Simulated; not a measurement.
We consider chalcopyrite CdSiAs2 (cell taken from a computed entry), described by PBEsol+SOC (PAW).

Run with plane-wave cutoff 520 eV, 8×8×8 k mesh, Fermi–Dirac smearing 0.01 eV, PAW data made under PBE.

Cell (relaxed with PBEsol):

Space group I-42d (No. 122); a = b = 5.8764 Å, c = 10.9592 Å, α = β = γ = 90.00°

| atom | site | symmetry | x | y | z |
|---|---|---|---|---|---|
| Cd | 4a | -4.. | 0.0000 | 0.0000 | 0.0000 |
| Si | 4b | -4.. | 0.0000 | 0.0000 | 0.5000 |
| As | 8d | .2. | 0.2872 | 0.2500 | 0.1250 |
(The calculation used a cell of 8 atoms; values per cell refer to that cell.)

Q: Give the computed band gap.

A: 
band gap: 0.56 eV (direct)

Measured, for comparison: band gap 1.55 eV (temperature not stated, not corrected to a static lattice, direct, our sources range from 1.55 to 1.60; as tabulated in Rashkeev et al. (1999), arXiv:cond-mat/9809378). Computed (rounded) less measured: band gap -0.99 eV (-0.99 eV to -1.04 eV over the range).

Static lattice: no zero-point or thermal effects.
